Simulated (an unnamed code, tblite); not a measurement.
Lattice parameter c of 1T (CdI2-type) PtS2: levels of theory against measurement

Reference value: 5.036 Å (measured, temperature not stated, zero-point anharmonic expansion removed (computed with revB86b-DF2); no thermal correction; as tabulated in Björkman (2014), arXiv:1406.2436).

| level (code) | value (Å) |
|---|---|
| IPEA1-xTB (tblite) | 4.254 |
| PBE (unnamed code) | (withheld) |
| rVV10 (unnamed code) | 5.034 |
| r²SCAN+SOC (unnamed code) | 5.632 |
| PBE0 (unnamed code) | 6.441 |

Question: What belongs in the gaps?

Answer: 
- PBE (unnamed code), value (Å): 6.474

Differences against the reference: IPEA1-xTB -15.5 %, PBE +29 %, rVV10 -0.04 %, r²SCAN+SOC +11.8 %, PBE0 +28 %.

Leaving aside IPEA1-xTB (doubt noted below): The reference's temperature isn't stated, so close values are not ranked against it. Off by more than 1.75 %, or 2.45 % on the side where a correction would as a rule narrow the miss (bounds picked here): PBE (+29 %), PBE0 (+28 %), r²SCAN+SOC (+11.8 %).

The measured value is corrected for zero-point expansion but not for thermal expansion, which enters the comparison.  Density-functional levels without +SOC have no spin–orbit coupling. IPEA1-xTB: the cell has another shape than the first-principles one, perhaps another minimum in the same group. IPEA1-xTB: this parameter set was refitted to ionisation energies, not structures. IPEA1-xTB: the run uses a supercell at the zone centre in place of a k mesh. PBE, r²SCAN+SOC, PBE0: for a layered or molecular solid the relaxed cell lies over 5 % above the published volume, where the minimum can be shallow. PBE, r²SCAN+SOC, PBE0: the cell comes from a level without a dispersion term, which matters for the spacing of layers, chains or molecules. Cutoffs and k meshes differ between the levels. The unnamed code's density-functional and Hartree–Fock values are scalar-relativistic unless marked +SOC, with PAW data made under PBE.

Differences are worked out from the printed values.
